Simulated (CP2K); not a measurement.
# CH2Cl2 (dichloromethane) at revPBE-D3(BJ)/TZV2P-MOLOPT-PBE-GTH (core potential)

What is the energy change on altering one bond length of CH2Cl2 (dichloromethane) at revPBE-D3(BJ)/TZV2P-MOLOPT-PBE-GTH (core potential)? 

Program for the calculation: CP2K 2026.2.

1 further run of the same task is left out (set aside as unsound or not needed).

**Measured values to compare with.**

NIST CCCBDB quotes, for the gas: dipole moment 1.6 D.

The runs below are set against these values where they give the same quantity.

## 1. Starting point

The species is CH2Cl2 (5 atoms), meant as a singlet with charge 0. SMILES: `ClCCl`. The shape is that of a PBE0-D4/def2-TZVP optimisation.

Bond lengths: Cl1–C2 1.762 Å, C2–Cl3 1.762 Å, C2–H4 1.086 Å, C2–H5 1.086 Å. Angles: Cl1–C2–Cl3 112.9°, Cl1–C2–H4 108.1°, Cl1–C2–H5 108.1°, Cl3–C2–H4 108.1°, Cl3–C2–H5 108.1°, H4–C2–H5 111.4°.

## 2. A single-point energy at revPBE-D3(BJ)/TZV2P-MOLOPT-PBE-GTH (core potential)

The input, molecule.inp:

```
&force_eval
  method QS
  &dft
    basis_set_file_name BASIS_MOLOPT_UZH
    potential_file_name POTENTIAL_UZH
    &qs
      method GPW
      eps_default 1.0E-10
    &end qs
    &mgrid
      cutoff 400
      rel_cutoff 50
      ngrids 4
    &end mgrid
    &poisson
      periodic NONE
      poisson_solver MULTIPOLE
    &end poisson
    &scf
      scf_guess ATOMIC
      eps_scf 1.0E-06
      max_scf 80
      added_mos 10
      &diagonalization
        algorithm STANDARD
      &end diagonalization
      &mixing
        method BROYDEN_MIXING
        alpha 0.2
        nbuffer 8
      &end mixing
    &end scf
    &xc
      &xc_functional
        &pbe
          parametrization REVPBE
        &end pbe
      &end xc_functional
      &vdw_potential
        potential_type PAIR_POTENTIAL
        &pair_potential
          type DFTD3(BJ)
          parameter_file_name dftd3.dat
          reference_functional revPBE
          r_cutoff 15
        &end pair_potential
      &end vdw_potential
    &end xc
    &print
      &moments
        periodic F
        reference COM
        max_moment 1
      &end moments
      &mo ON
        energies T
        occupation_numbers T
        ndigits 6
        &each
          qs_scf 0
        &end each
        add_last NUMERIC
      &end mo
      &hirshfeld OFF
      &end hirshfeld
    &end print
  &end dft
  &subsys
    &cell
      abc 9.2 9.3 9
      periodic NONE
    &end cell
    &coord
      SCALED T
      Cl   0.61745435   0.44703817   0.52638167
      C    0.42921087   0.47456505   0.50388500
      Cl   0.38865326   0.62156720   0.38747944
      H    0.38313261   0.37843280   0.45422056
      H    0.38254565   0.49566935   0.61252056
    &end coord
    &kind Cl
      basis_set TZV2P-MOLOPT-PBE-GTH-q7
      potential GTH-PBE-q7
    &end kind
    &kind C
      basis_set TZV2P-MOLOPT-PBE-GTH-q4
      potential GTH-PBE-q4
    &end kind
    &kind H
      basis_set TZV2P-MOLOPT-PBE-GTH-q1
      potential GTH-PBE-q1
    &end kind
  &end subsys
&end force_eval

&global
  project molecule
  run_type ENERGY
  print_level MEDIUM
&end global
```

On the command line:

```sh
$ OMP_NUM_THREADS=1 cp2k.psmp -i molecule.inp -o molecule.out
```

The program printed:

```text
CP2K| version string:                                       CP2K version 2026.2
[...]
 GLOBAL| Method name                                                        CP2K
[...]
 GLOBAL| Run type                                                         ENERGY
[...]
 DFT| Spin restricted Kohn-Sham (RKS) calculation                            RKS
 DFT| Multiplicity                                                             1
[...]
 DFT| Charge                                                                   0
[...]
 FUNCTIONAL| PBE:
[...]
 QS| Method:                                                                 GPW
[...]
 QS| Density cutoff [a.u.]:                                                200.0
[...]
 QS| Relative density cutoff [a.u.]:                                        25.0
[...]
                             - Atoms:                                          5
[...]
                             - Spherical basis functions:                    115
[...]
 Number of electrons:                                                         20
[...]
     1 NoMix/Diag. 0.20E+00    1.0     0.73336633       -36.8256088898 -3.68E+01
[...]
    25 Broy./Diag. 0.20E+00    1.3     0.00000025       -36.8947905562 -9.46E-07
  *** SCF run converged in    25 steps ***
[...]
  Overlap energy of the core charge distribution:               0.00000072798043
  Self energy of the core charge distribution:                -83.54767575333653
  Core Hamiltonian energy:                                     20.62318896176074
  Hartree energy:                                              34.35833383216573
  Exchange-correlation energy:                                 -8.31922101832641
  Dispersion energy:                                           -0.00941730646795
  Total energy:                                               -36.89479055622399
[...]
                     Mulliken Population Analysis
 #  Atom  Element  Kind  Atomic population                           Net charge
       1     Cl       1          7.270121                             -0.270121
       2     C        2          3.664628                              0.335372
       3     Cl       1          7.271391                             -0.271391
       4     H        3          0.897101                              0.102899
       5     H        3          0.896759                              0.103241
 # Total charge                             20.000000                 -0.000000
[...]
  Dipole moment [Debye]
    X= -0.1098924E+01 Y= -0.9060469E+00 Z=  0.6937095E+00  Total=      1.5842308
 ENERGY| Total FORCE_EVAL ( QS ) energy [hartree]            -36.894790556223988
[...]
```

It took 32 s on 1 thread of Arm Neoverse V1, shared host; peak memory 1.3 GiB.

## 3. The distorted shape at the same level

The input, gas.inp:

```
&GLOBAL
  PROJECT gas
  RUN_TYPE ENERGY
  PRINT_LEVEL MEDIUM
&END GLOBAL
&FORCE_EVAL
  METHOD Quickstep
  &DFT
    BASIS_SET_FILE_NAME BASIS_MOLOPT_UZH
    POTENTIAL_FILE_NAME POTENTIAL_UZH
    CHARGE 0
    MULTIPLICITY 1
    &QS
      METHOD GPW
      EPS_DEFAULT 1.0E-10
    &END QS
    &MGRID
      CUTOFF 400
      REL_CUTOFF 50
      NGRIDS 4
    &END MGRID
    # no periodic images
    &POISSON
      PERIODIC NONE
      POISSON_SOLVER MULTIPOLE
    &END POISSON
    # self-consistent field
    &SCF
      SCF_GUESS ATOMIC
      EPS_SCF 1.0E-06
      MAX_SCF 150
      ADDED_MOS 3
      &DIAGONALIZATION
        ALGORITHM STANDARD
      &END DIAGONALIZATION
      &MIXING
        METHOD PULAY_MIXING
        ALPHA 0.2
        NBUFFER 8
      &END MIXING
    &END SCF
    &XC
      &XC_FUNCTIONAL
        &PBE
          PARAMETRIZATION REVPBE
        &END PBE
      &END XC_FUNCTIONAL
      &VDW_POTENTIAL
        POTENTIAL_TYPE PAIR_POTENTIAL
        &PAIR_POTENTIAL
          TYPE DFTD3(BJ)
          PARAMETER_FILE_NAME dftd3.dat
          REFERENCE_FUNCTIONAL revPBE
          R_CUTOFF 15
        &END PAIR_POTENTIAL
      &END VDW_POTENTIAL
    &END XC
    &PRINT
      &MOMENTS
        PERIODIC F
        REFERENCE COM
        MAX_MOMENT 1
      &END MOMENTS
      &MO ON
        ENERGIES T
        OCCUPATION_NUMBERS T
        NDIGITS 6
        &EACH
          QS_SCF 0
        &END EACH
        ADD_LAST NUMERIC
      &END MO
      &HIRSHFELD OFF
      &END HIRSHFELD
    &END PRINT
  &END DFT
  # atoms, cell and kinds
  &SUBSYS
    # box in angstrom
    &CELL
      ABC [angstrom] 9.3 9.9 9.5
      PERIODIC NONE
    &END CELL
    &COORD
      Cl     1.817315    -1.022232     0.789186
      C      0.085475    -0.766232     0.586716
      Cl    -0.474220     1.284450    -0.984760
      H     -0.338445    -1.660262     0.139736
      H     -0.343845    -0.569962     1.564436
    &END COORD
    &TOPOLOGY
      &CENTER_COORDINATES
      &END CENTER_COORDINATES
    &END TOPOLOGY
    &KIND Cl
      BASIS_SET TZV2P-MOLOPT-PBE-GTH-q7
      POTENTIAL GTH-PBE-q7
    &END KIND
    &KIND C
      BASIS_SET TZV2P-MOLOPT-PBE-GTH-q4
      POTENTIAL GTH-PBE-q4
    &END KIND
    &KIND H
      BASIS_SET TZV2P-MOLOPT-PBE-GTH-q1
      POTENTIAL GTH-PBE-q1
    &END KIND
  &END SUBSYS
&END FORCE_EVAL
```

On the command line:

```sh
$ OMP_NUM_THREADS=1 cp2k.psmp gas.inp > gas.out
```

The program printed:

```text
CP2K| version string:                                       CP2K version 2026.2
[...]
 GLOBAL| Method name                                                        CP2K
[...]
 GLOBAL| Run type                                                         ENERGY
[...]
 DFT| Spin restricted Kohn-Sham (RKS) calculation                            RKS
 DFT| Multiplicity                                                             1
[...]
 DFT| Charge                                                                   0
[...]
 FUNCTIONAL| PBE:
[...]
 QS| Method:                                                                 GPW
[...]
 QS| Density cutoff [a.u.]:                                                200.0
[...]
 QS| Relative density cutoff [a.u.]:                                        25.0
[...]
                             - Atoms:                                          5
[...]
                             - Spherical basis functions:                    115
[...]
 Number of electrons:                                                         20
[...]
     1 NoMix/Diag. 0.20E+00    1.1     0.66867473       -36.6198286632 -3.66E+01
[...]
    19 Pulay/Diag. 0.20E+00    1.2     0.00000061       -36.8194131382 -5.20E-07
  *** SCF run converged in    19 steps ***
[...]
  Overlap energy of the core charge distribution:               0.00000072478551
  Self energy of the core charge distribution:                -83.54767575333653
  Core Hamiltonian energy:                                     20.23949414206044
  Hartree energy:                                              34.65822453847137
  Exchange-correlation energy:                                 -8.16113184797577
  Dispersion energy:                                           -0.00832494219782
  Total energy:                                               -36.81941313819281
[...]
                     Mulliken Population Analysis
 #  Atom  Element  Kind  Atomic population                           Net charge
       1     Cl       1          7.144849                             -0.144849
       2     C        2          3.815390                              0.184610
       3     Cl       1          7.255912                             -0.255912
       4     H        3          0.892095                              0.107905
       5     H        3          0.891754                              0.108246
 # Total charge                             20.000000                 -0.000000
[...]
  Dipole moment [Debye]
    X=  0.4469152E+00 Y= -0.3108206E+01 Z=  0.2385883E+01  Total=      3.9437437
 ENERGY| Total FORCE_EVAL ( QS ) energy [hartree]            -36.819413138192814
[...]
```

Wall time 24 s (1 thread of Arm Neoverse V1, shared host); peak memory 1.2 GiB.

## 4. Summary of results

Level: revPBE-D3(BJ)/TZV2P-MOLOPT-PBE-GTH (core potential).

```
                                                          quantity          value
                                         first shape: total energy   -36.89479 Eh
                                        first shape: dipole moment         1.58 D
                                          first shape: HOMO energy       -7.19 eV
                                          first shape: LUMO energy       -1.07 eV
                                        first shape: HOMO–LUMO gap        6.12 eV
                                    first shape: dispersion energy  -24.73 kJ/mol
                                     distorted shape: total energy   -36.81941 Eh
                                    distorted shape: dipole moment         3.94 D
                                      distorted shape: HOMO energy       -6.67 eV
                                      distorted shape: LUMO energy       -5.17 eV
                                    distorted shape: HOMO–LUMO gap        1.50 eV
                                distorted shape: dispersion energy  -21.86 kJ/mol
energy change with the C2–Cl3 bond stretched from 1.762 to 2.643 Å       2.051 eV
```

What this shows: One bond (distorted shape) is far stretched, which a spin-restricted single reference describes badly; a broken-symmetry solution may lie lower. With the C2–Cl3 bond stretched from 1.762 to 2.643 Å the energy rises by 2.05 eV (47 kcal/mol). The first shape isn't relaxed at this level, so the change isn't measured from a minimum. A restricted reference can't describe the breaking bond well at this length. Experiment gives 1.60 D for the dipole moment (NIST CCCBDB), so the computed value is 0.02 D (1.0 %) too low.
